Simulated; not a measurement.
# MgSiH (quartet): wB97M-V, HSE06, B2PLYP, RPA-PBE over a scan of the angle Mg2–Si1–H3, 6-31G, part 2 of 3

Gaussian basis; 6-31G, all electrons in the functionals, frozen cores in the correlation of double hybrids and RPA. The steps go on from the part before.

### Step 12. HSE06, 124.9°

Contents of in.yaml:

```yaml
crystal:
  periodic: [false, false, false]
  atoms:
    - {symbol: Si, position_ang: [-0.534995, 0.000000, 0.975437]}
    - {symbol: Mg, position_ang: [0.611691, 0.000000, -1.222640]}
    - {symbol: H, position_ang: [0.157216, 0.000000, 2.302334]}
basis:
  gaussian: {orbitals: 6-31G}
magnetization: {spin_polarized: true, initial_magnetization: 3}
hamiltonian: {xc: {name: HSE06}}
```

Started as:

```bash
$ dft run in.yaml --threads 1 --pin off --events-out ev --progress --plain --max-ram 2393MiB
```

The log of the run (excerpt; [...] marks lines left out):

```text
Functional definition: HSE06
  name "HSE06"
  cite "Heyd, Scuseria & Ernzerhof, J. Chem. Phys. 118, 8207 (2003) doi:10.1063/1.1564060"
  cite "Krukau, Vydrov, Izmaylov & Scuseria, J. Chem. Phys. 125, 224106 (2006) doi:10.1063/1.2404663"
  cite "Heyd & Scuseria, J. Chem. Phys. 120, 7274 (2004) doi:10.1063/1.1668634"
  cite "Ernzerhof & Perdew, J. Chem. Phys. 109, 3313 (1998) doi:10.1063/1.476928"
[...]
304 factors; integrals over basis functions are off by at most 2.0e-4 eV
63 factors; integrals over basis functions are off by at most 3.0e-6 eV
[...]
mean field -13327.58040571 eV, -489.7795461515 hartree, gradient 4.5e-5 eV, S^2 3.754952; 0 other end points of the search recorded, 0 dependent functions left out
reference -13327.58044349 eV, -489.7795475399 hartree; 15, 12 occupied and 13, 16 virtual orbitals, 304 factors
Total energy: -13327.58044349 eV, -489.7795475399 hartree
```

It took 1.6 s on 1 thread of Arm Neoverse V2, shared host.

From the report: ⟨S²⟩ of the determinant 3.755 (pure quartet: 3.75).

### Step 13. HSE06, 137.6°

Contents of in.yaml:

```yaml
crystal:
  periodic: [false, false, false]
  atoms:
    - {symbol: Si, position_ang: [-0.418288, 0.000000, 1.025734]}
    - {symbol: Mg, position_ang: [0.478252, 0.000000, -1.285683]}
    - {symbol: H, position_ang: [0.122920, 0.000000, 2.421050]}
basis:
  gaussian: {orbitals: 6-31G}
magnetization: {spin_polarized: true, initial_magnetization: 3}
hamiltonian: {xc: {name: HSE06}}
```

Same command.

The log of the run (excerpt; [...] marks lines left out):

```text
Functional definition: HSE06
  name "HSE06"
  cite "Heyd, Scuseria & Ernzerhof, J. Chem. Phys. 118, 8207 (2003) doi:10.1063/1.1564060"
  cite "Krukau, Vydrov, Izmaylov & Scuseria, J. Chem. Phys. 125, 224106 (2006) doi:10.1063/1.2404663"
  cite "Heyd & Scuseria, J. Chem. Phys. 120, 7274 (2004) doi:10.1063/1.1668634"
  cite "Ernzerhof & Perdew, J. Chem. Phys. 109, 3313 (1998) doi:10.1063/1.476928"
[...]
304 factors; integrals over basis functions are off by at most 2.0e-4 eV
63 factors; integrals over basis functions are off by at most 3.2e-6 eV
[...]
mean field -13327.66519340 eV, -489.7826620417 hartree, gradient 4.6e-5 eV, S^2 3.755406; 0 other end points of the search recorded, 0 dependent functions left out
reference -13327.66523178 eV, -489.7826634521 hartree; 15, 12 occupied and 13, 16 virtual orbitals, 304 factors
Total energy: -13327.66523178 eV, -489.7826634521 hartree
```

Wall time 1.6 s (1 thread of Arm Neoverse V2, shared host).

From the report: ⟨S²⟩ of the determinant 3.755 (pure quartet: 3.75).

### Step 14. HSE06, 156.9°

Contents of in.yaml:

```yaml
crystal:
  periodic: [false, false, false]
  atoms:
    - {symbol: Si, position_ang: [-0.265349, 0.000000, 0.320901]}
    - {symbol: Mg, position_ang: [0.231044, 0.000000, -2.108096]}
    - {symbol: H, position_ang: [0.034305, 0.000000, 1.787195]}
basis:
  gaussian: {orbitals: 6-31G}
magnetization: {spin_polarized: true, initial_magnetization: 3}
hamiltonian: {xc: {name: HSE06}}
```

Same command.

The log of the run (excerpt; [...] marks lines left out):

```text
Functional definition: HSE06
  name "HSE06"
  cite "Heyd, Scuseria & Ernzerhof, J. Chem. Phys. 118, 8207 (2003) doi:10.1063/1.1564060"
  cite "Krukau, Vydrov, Izmaylov & Scuseria, J. Chem. Phys. 125, 224106 (2006) doi:10.1063/1.2404663"
  cite "Heyd & Scuseria, J. Chem. Phys. 120, 7274 (2004) doi:10.1063/1.1668634"
  cite "Ernzerhof & Perdew, J. Chem. Phys. 109, 3313 (1998) doi:10.1063/1.476928"
[...]
304 factors; integrals over basis functions are off by at most 2.0e-4 eV
62 factors; integrals over basis functions are off by at most 3.6e-6 eV
[...]
mean field -13327.73593231 eV, -489.7852616485 hartree, gradient 4.5e-5 eV, S^2 3.756060; 0 other end points of the search recorded, 0 dependent functions left out
reference -13327.73596964 eV, -489.7852630202 hartree; 15, 12 occupied and 13, 16 virtual orbitals, 304 factors
Total energy: -13327.73596964 eV, -489.7852630202 hartree
```

It took 1.6 s on 1 thread of Arm Neoverse V2, shared host.

From the report: ⟨S²⟩ of the determinant 3.756 (pure quartet: 3.75).

### Step 15. HSE06, 180.0°

Contents of in.yaml:

```yaml
crystal:
  periodic: [false, false, false]
  atoms:
    - {symbol: Si, position_ang: [0.000000, 0.000000, 0.327533]}
    - {symbol: Mg, position_ang: [0.000000, 0.000000, -2.151667]}
    - {symbol: H, position_ang: [0.000000, 0.000000, 1.824133]}
basis:
  gaussian: {orbitals: 6-31G}
magnetization: {spin_polarized: true, initial_magnetization: 3}
hamiltonian: {xc: {name: HSE06}}
```

The command is unchanged.

The log of the run (excerpt; [...] marks lines left out):

```text
Functional definition: HSE06
  name "HSE06"
  cite "Heyd, Scuseria & Ernzerhof, J. Chem. Phys. 118, 8207 (2003) doi:10.1063/1.1564060"
  cite "Krukau, Vydrov, Izmaylov & Scuseria, J. Chem. Phys. 125, 224106 (2006) doi:10.1063/1.2404663"
  cite "Heyd & Scuseria, J. Chem. Phys. 120, 7274 (2004) doi:10.1063/1.1668634"
  cite "Ernzerhof & Perdew, J. Chem. Phys. 109, 3313 (1998) doi:10.1063/1.476928"
[...]
304 factors; integrals over basis functions are off by at most 1.9e-4 eV
62 factors; integrals over basis functions are off by at most 3.7e-6 eV
[...]
mean field -13327.76009993 eV, -489.7861497922 hartree, gradient 2.2e-5 eV, S^2 3.756430; 0 other end points of the search recorded, 0 dependent functions left out
reference -13327.76013762 eV, -489.7861511771 hartree; 15, 12 occupied and 13, 16 virtual orbitals, 304 factors
Total energy: -13327.76013762 eV, -489.7861511771 hartree
```

Run time: 1.6 s. Hardware: 1 thread of Arm Neoverse V2, shared host.

From the report: ⟨S²⟩ of the determinant 3.756 (pure quartet: 3.75).

### Step 16. B2PLYP, 72.0°

Contents of in.yaml:

```yaml
crystal:
  periodic: [false, false, false]
  atoms:
    - {symbol: Si, position_ang: [-0.935782, 0.000000, 0.646676]}
    - {symbol: Mg, position_ang: [1.069933, 0.000000, -0.810561]}
    - {symbol: H, position_ang: [0.274993, 0.000000, 1.526355]}
basis:
  gaussian: {orbitals: 6-31G}
magnetization: {spin_polarized: true, initial_magnetization: 3}
hamiltonian: {xc: {name: B2PLYP}}
correlation: {electrons: outside_noble_gas}
```

Same command.

The log of the run (excerpt; [...] marks lines left out):

```text
Functional definition: B2PLYP
  name "B2PLYP"
  cite "Grimme, J. Chem. Phys. 124, 034108 (2006) doi:10.1063/1.2148954"
  cite "Becke, Phys. Rev. A 38, 3098 (1988) doi:10.1103/PhysRevA.38.3098"
  cite "Lee, Yang & Parr, Phys. Rev. B 37, 785 (1988) doi:10.1103/PhysRevB.37.785"
[...]
304 factors; integrals over basis functions are off by at most 2.0e-4 eV
[...]
mean field -13325.80024742 eV, -489.7141265410 hartree, gradient 4.7e-6 eV, S^2 3.754416; 2 other end points of the search recorded, 0 dependent functions left out
10 core orbitals not correlated: weight in the atoms' cores, before any rotation towards them, 1.000 or more for the frozen orbitals, at most 0.000 for the correlated occupied ones
reference -13325.80037134 eV, -489.7141310949 hartree; 5, 2 occupied and 13, 16 virtual orbitals, 304 factors
second order -1.40050298 eV of doubles, -0.00000000 eV of singles
Total energy: -13326.17850715 eV, -489.7280273294 hartree
```

Wall time 2 s (1 thread of Arm Neoverse V2, shared host).

From the report: ⟨S²⟩ of the determinant 3.754 (pure quartet: 3.75).

### Step 17. B2PLYP, 91.0°

Contents of in.yaml:

```yaml
crystal:
  periodic: [false, false, false]
  atoms:
    - {symbol: Si, position_ang: [-0.810735, 0.000000, 0.784712]}
    - {symbol: Mg, position_ang: [0.926960, 0.000000, -0.983579]}
    - {symbol: H, position_ang: [0.238246, 0.000000, 1.852162]}
basis:
  gaussian: {orbitals: 6-31G}
magnetization: {spin_polarized: true, initial_magnetization: 3}
hamiltonian: {xc: {name: B2PLYP}}
correlation: {electrons: outside_noble_gas}
```

Same command.

The log of the run (excerpt; [...] marks lines left out):

```text
Functional definition: B2PLYP
  name "B2PLYP"
  cite "Grimme, J. Chem. Phys. 124, 034108 (2006) doi:10.1063/1.2148954"
  cite "Becke, Phys. Rev. A 38, 3098 (1988) doi:10.1103/PhysRevA.38.3098"
  cite "Lee, Yang & Parr, Phys. Rev. B 37, 785 (1988) doi:10.1103/PhysRevB.37.785"
[...]
304 factors; integrals over basis functions are off by at most 2.0e-4 eV
[...]
mean field -13326.08652232 eV, -489.7246469495 hartree, gradient 3.1e-6 eV, S^2 3.755600; 0 other end points of the search recorded, 0 dependent functions left out
10 core orbitals not correlated: weight in the atoms' cores, before any rotation towards them, 1.000 or more for the frozen orbitals, at most 0.000 for the correlated occupied ones
reference -13326.08664563 eV, -489.7246514809 hartree; 5, 2 occupied and 13, 16 virtual orbitals, 304 factors
second order -1.37544877 eV of doubles, -0.00000000 eV of singles
Total energy: -13326.45801680 eV, -489.7382991195 hartree
```

It took 1.1 s on 1 thread of Arm Neoverse V2, shared host.

From the report: ⟨S²⟩ of the determinant 3.756 (pure quartet: 3.75).

### Step 18. B2PLYP, 101.6°

Contents of in.yaml:

```yaml
crystal:
  periodic: [false, false, false]
  atoms:
    - {symbol: Si, position_ang: [-0.731062, 0.000000, 0.852587]}
    - {symbol: Mg, position_ang: [0.835865, 0.000000, -1.068656]}
    - {symbol: H, position_ang: [0.214833, 0.000000, 2.012369]}
basis:
  gaussian: {orbitals: 6-31G}
magnetization: {spin_polarized: true, initial_magnetization: 3}
hamiltonian: {xc: {name: B2PLYP}}
correlation: {electrons: outside_noble_gas}
```

Same command.

The log of the run (excerpt; [...] marks lines left out):

```text
Functional definition: B2PLYP
  name "B2PLYP"
  cite "Grimme, J. Chem. Phys. 124, 034108 (2006) doi:10.1063/1.2148954"
  cite "Becke, Phys. Rev. A 38, 3098 (1988) doi:10.1103/PhysRevA.38.3098"
  cite "Lee, Yang & Parr, Phys. Rev. B 37, 785 (1988) doi:10.1103/PhysRevB.37.785"
[...]
304 factors; integrals over basis functions are off by at most 2.0e-4 eV
[...]
mean field -13326.25170637 eV, -489.7307173513 hartree, gradient 8.4e-6 eV, S^2 3.756077; 0 other end points of the search recorded, 0 dependent functions left out
10 core orbitals not correlated: weight in the atoms' cores, before any rotation towards them, 1.000 or more for the frozen orbitals, at most 0.000 for the correlated occupied ones
reference -13326.25182980 eV, -489.7307218873 hartree; 5, 2 occupied and 13, 16 virtual orbitals, 304 factors
second order -1.36489560 eV of doubles, -0.00000000 eV of singles
Total energy: -13326.62035161 eV, -489.7442648141 hartree
```

Run time: 0.99 s. Hardware: 1 thread of Arm Neoverse V2, shared host.

From the report: ⟨S²⟩ of the determinant 3.756 (pure quartet: 3.75).

### Step 19. B2PLYP, 124.9°

Contents of in.yaml:

```yaml
crystal:
  periodic: [false, false, false]
  atoms:
    - {symbol: Si, position_ang: [-0.534995, 0.000000, 0.975437]}
    - {symbol: Mg, position_ang: [0.611691, 0.000000, -1.222640]}
    - {symbol: H, position_ang: [0.157216, 0.000000, 2.302334]}
basis:
  gaussian: {orbitals: 6-31G}
magnetization: {spin_polarized: true, initial_magnetization: 3}
hamiltonian: {xc: {name: B2PLYP}}
correlation: {electrons: outside_noble_gas}
```

Launched as before.

The log of the run (excerpt; [...] marks lines left out):

```text
Functional definition: B2PLYP
  name "B2PLYP"
  cite "Grimme, J. Chem. Phys. 124, 034108 (2006) doi:10.1063/1.2148954"
  cite "Becke, Phys. Rev. A 38, 3098 (1988) doi:10.1103/PhysRevA.38.3098"
  cite "Lee, Yang & Parr, Phys. Rev. B 37, 785 (1988) doi:10.1103/PhysRevB.37.785"
[...]
304 factors; integrals over basis functions are off by at most 2.0e-4 eV
[...]
mean field -13326.51068821 eV, -489.7402347582 hartree, gradient 6.0e-6 eV, S^2 3.757342; 0 other end points of the search recorded, 0 dependent functions left out
10 core orbitals not correlated: weight in the atoms' cores, before any rotation towards them, 1.000 or more for the frozen orbitals, at most 0.000 for the correlated occupied ones
reference -13326.51081319 eV, -489.7402393511 hartree; 5, 2 occupied and 13, 16 virtual orbitals, 304 factors
second order -1.36389926 eV of doubles, -0.00000000 eV of singles
Total energy: -13326.87906599 eV, -489.7537723919 hartree
```

Run time: 1.2 s. Hardware: 1 thread of Arm Neoverse V2, shared host.

From the report: ⟨S²⟩ of the determinant 3.757 (pure quartet: 3.75).

### Step 20. B2PLYP, 137.6°

Contents of in.yaml:

```yaml
crystal:
  periodic: [false, false, false]
  atoms:
    - {symbol: Si, position_ang: [-0.418288, 0.000000, 1.025734]}
    - {symbol: Mg, position_ang: [0.478252, 0.000000, -1.285683]}
    - {symbol: H, position_ang: [0.122920, 0.000000, 2.421050]}
basis:
  gaussian: {orbitals: 6-31G}
magnetization: {spin_polarized: true, initial_magnetization: 3}
hamiltonian: {xc: {name: B2PLYP}}
correlation: {electrons: outside_noble_gas}
```

Launched as before.

The log of the run (excerpt; [...] marks lines left out):

```text
Functional definition: B2PLYP
  name "B2PLYP"
  cite "Grimme, J. Chem. Phys. 124, 034108 (2006) doi:10.1063/1.2148954"
  cite "Becke, Phys. Rev. A 38, 3098 (1988) doi:10.1103/PhysRevA.38.3098"
  cite "Lee, Yang & Parr, Phys. Rev. B 37, 785 (1988) doi:10.1103/PhysRevB.37.785"
[...]
304 factors; integrals over basis functions are off by at most 2.0e-4 eV
[...]
mean field -13326.59067370 eV, -489.7431741710 hartree, gradient 6.0e-6 eV, S^2 3.758231; 0 other end points of the search recorded, 0 dependent functions left out
10 core orbitals not correlated: weight in the atoms' cores, before any rotation towards them, 1.000 or more for the frozen orbitals, at most 0.000 for the correlated occupied ones
reference -13326.59079963 eV, -489.7431787987 hartree; 5, 2 occupied and 13, 16 virtual orbitals, 304 factors
second order -1.36776334 eV of doubles, -0.00000000 eV of singles
Total energy: -13326.96009573 eV, -489.7567501801 hartree
```

Wall time 1.1 s (1 thread of Arm Neoverse V2, shared host).

From the report: ⟨S²⟩ of the determinant 3.758 (pure quartet: 3.75).

### Step 21. B2PLYP, 156.9°

Contents of in.yaml:

```yaml
crystal:
  periodic: [false, false, false]
  atoms:
    - {symbol: Si, position_ang: [-0.265349, 0.000000, 0.320901]}
    - {symbol: Mg, position_ang: [0.231044, 0.000000, -2.108096]}
    - {symbol: H, position_ang: [0.034305, 0.000000, 1.787195]}
basis:
  gaussian: {orbitals: 6-31G}
magnetization: {spin_polarized: true, initial_magnetization: 3}
hamiltonian: {xc: {name: B2PLYP}}
correlation: {electrons: outside_noble_gas}
```

Launched as before.

The log of the run (excerpt; [...] marks lines left out):

```text
Functional definition: B2PLYP
  name "B2PLYP"
  cite "Grimme, J. Chem. Phys. 124, 034108 (2006) doi:10.1063/1.2148954"
  cite "Becke, Phys. Rev. A 38, 3098 (1988) doi:10.1103/PhysRevA.38.3098"
  cite "Lee, Yang & Parr, Phys. Rev. B 37, 785 (1988) doi:10.1103/PhysRevB.37.785"
[...]
304 factors; integrals over basis functions are off by at most 2.0e-4 eV
[...]
mean field -13326.65079998 eV, -489.7453837711 hartree, gradient 1.2e-6 eV, S^2 3.759594; 0 other end points of the search recorded, 0 dependent functions left out
10 core orbitals not correlated: weight in the atoms' cores, before any rotation towards them, 1.000 or more for the frozen orbitals, at most 0.000 for the correlated occupied ones
reference -13326.65092329 eV, -489.7453883026 hartree; 5, 2 occupied and 13, 16 virtual orbitals, 304 factors
second order -1.36833087 eV of doubles, -0.00000000 eV of singles
Total energy: -13327.02037263 eV, -489.7589653152 hartree
```

Wall time 1.1 s (1 thread of Arm Neoverse V2, shared host).

From the report: ⟨S²⟩ of the determinant 3.760 (pure quartet: 3.75).

### Step 22. B2PLYP, 180.0°

Contents of in.yaml:

```yaml
crystal:
  periodic: [false, false, false]
  atoms:
    - {symbol: Si, position_ang: [0.000000, 0.000000, 0.327533]}
    - {symbol: Mg, position_ang: [0.000000, 0.000000, -2.151667]}
    - {symbol: H, position_ang: [0.000000, 0.000000, 1.824133]}
basis:
  gaussian: {orbitals: 6-31G}
magnetization: {spin_polarized: true, initial_magnetization: 3}
hamiltonian: {xc: {name: B2PLYP}}
correlation: {electrons: outside_noble_gas}
```

The command is unchanged.

The log of the run (excerpt; [...] marks lines left out):

```text
Functional definition: B2PLYP
  name "B2PLYP"
  cite "Grimme, J. Chem. Phys. 124, 034108 (2006) doi:10.1063/1.2148954"
  cite "Becke, Phys. Rev. A 38, 3098 (1988) doi:10.1103/PhysRevA.38.3098"
  cite "Lee, Yang & Parr, Phys. Rev. B 37, 785 (1988) doi:10.1103/PhysRevB.37.785"
[...]
304 factors; integrals over basis functions are off by at most 1.9e-4 eV
[...]
mean field -13326.66804832 eV, -489.7460176358 hartree, gradient 1.9e-6 eV, S^2 3.760424; 0 other end points of the search recorded, 0 dependent functions left out
10 core orbitals not correlated: weight in the atoms' cores, before any rotation towards them, 1.000 or more for the frozen orbitals, at most 0.000 for the correlated occupied ones
reference -13326.66817244 eV, -489.7460221971 hartree; 5, 2 occupied and 13, 16 virtual orbitals, 304 factors
second order -1.36271855 eV of doubles, -0.00000000 eV of singles
Total energy: -13327.03610645 eV, -489.7595435225 hartree
```

It took 0.99 s on 1 thread of Arm Neoverse V2, shared host.

From the report: ⟨S²⟩ of the determinant 3.760 (pure quartet: 3.75).

### Step 23. RPA-PBE, 72.0°

Contents of in.yaml:

```yaml
crystal:
  periodic: [false, false, false]
  atoms:
    - {symbol: Si, position_ang: [-0.935782, 0.000000, 0.646676]}
    - {symbol: Mg, position_ang: [1.069933, 0.000000, -0.810561]}
    - {symbol: H, position_ang: [0.274993, 0.000000, 1.526355]}
basis:
  gaussian: {orbitals: 6-31G}
magnetization: {spin_polarized: true, initial_magnetization: 3}
hamiltonian: {xc: {name: PBE}}
correlation: {method: rpa, electrons: outside_noble_gas}
```

Same command.

The log of the run (excerpt; [...] marks lines left out):

```text
Functional definition: PBE
  name "PBE"
  cite "Perdew, Burke & Ernzerhof, Phys. Rev. Lett. 77, 3865 (1996) doi:10.1103/PhysRevLett.77.3865"
  parent pbe
[...]
304 factors; integrals over basis functions are off by at most 2.0e-4 eV
[...]
mean field -13325.90782105 eV, -489.7180797989 hartree, gradient 3.5e-6 eV, S^2 3.752679; 4 other end points of the search recorded, 0 dependent functions left out
10 core orbitals not correlated: weight in the atoms' cores, before any rotation towards them, 1.000 or more for the frozen orbitals, at most 0.000 for the correlated occupied ones
reference -13305.43434233 eV, -488.9656933333 hartree; 5, 2 occupied and 13, 16 virtual orbitals, 304 factors
Total energy: -13308.35073989 eV, -489.0728689670 hartree
```

Run time: 1.9 s. Hardware: 1 thread of Arm Neoverse V2, shared host.

From the report: ⟨S²⟩ of the determinant 3.753 (pure quartet: 3.75).

### Step 24. RPA-PBE, 91.0°

Contents of in.yaml:

```yaml
crystal:
  periodic: [false, false, false]
  atoms:
    - {symbol: Si, position_ang: [-0.810735, 0.000000, 0.784712]}
    - {symbol: Mg, position_ang: [0.926960, 0.000000, -0.983579]}
    - {symbol: H, position_ang: [0.238246, 0.000000, 1.852162]}
basis:
  gaussian: {orbitals: 6-31G}
magnetization: {spin_polarized: true, initial_magnetization: 3}
hamiltonian: {xc: {name: PBE}}
correlation: {method: rpa, electrons: outside_noble_gas}
```

Launched as before.

The log of the run (excerpt; [...] marks lines left out):

```text
Functional definition: PBE
  name "PBE"
  cite "Perdew, Burke & Ernzerhof, Phys. Rev. Lett. 77, 3865 (1996) doi:10.1103/PhysRevLett.77.3865"
  parent pbe
[...]
304 factors; integrals over basis functions are off by at most 2.0e-4 eV
[...]
mean field -13326.18010809 eV, -489.7280861631 hartree, gradient 3.3e-6 eV, S^2 3.753040; 0 other end points of the search recorded, 0 dependent functions left out
10 core orbitals not correlated: weight in the atoms' cores, before any rotation towards them, 1.000 or more for the frozen orbitals, at most 0.000 for the correlated occupied ones
reference -13305.73231008 eV, -488.9766434463 hartree; 5, 2 occupied and 13, 16 virtual orbitals, 304 factors
Total energy: -13308.60101873 eV, -489.0820665444 hartree
```

Run time: 0.99 s. Hardware: 1 thread of Arm Neoverse V2, shared host.

From the report: ⟨S²⟩ of the determinant 3.753 (pure quartet: 3.75).

### Step 25. RPA-PBE, 101.6°

Contents of in.yaml:

```yaml
crystal:
  periodic: [false, false, false]
  atoms:
    - {symbol: Si, position_ang: [-0.731062, 0.000000, 0.852587]}
    - {symbol: Mg, position_ang: [0.835865, 0.000000, -1.068656]}
    - {symbol: H, position_ang: [0.214833, 0.000000, 2.012369]}
basis:
  gaussian: {orbitals: 6-31G}
magnetization: {spin_polarized: true, initial_magnetization: 3}
hamiltonian: {xc: {name: PBE}}
correlation: {method: rpa, electrons: outside_noble_gas}
```

The command is unchanged.

The log of the run (excerpt; [...] marks lines left out):

```text
Functional definition: PBE
  name "PBE"
  cite "Perdew, Burke & Ernzerhof, Phys. Rev. Lett. 77, 3865 (1996) doi:10.1103/PhysRevLett.77.3865"
  parent pbe
[...]
304 factors; integrals over basis functions are off by at most 2.0e-4 eV
[...]
mean field -13326.33819314 eV, -489.7338956813 hartree, gradient 2.0e-6 eV, S^2 3.753119; 0 other end points of the search recorded, 0 dependent functions left out
10 core orbitals not correlated: weight in the atoms' cores, before any rotation towards them, 1.000 or more for the frozen orbitals, at most 0.000 for the correlated occupied ones
reference -13305.90370947 eV, -488.9829422574 hartree; 5, 2 occupied and 13, 16 virtual orbitals, 304 factors
Total energy: -13308.75712032 eV, -489.0878031723 hartree
```

It took 0.96 s on 1 thread of Arm Neoverse V2, shared host.

From the report: ⟨S²⟩ of the determinant 3.753 (pure quartet: 3.75).

(Continued in part 3 of 3.)
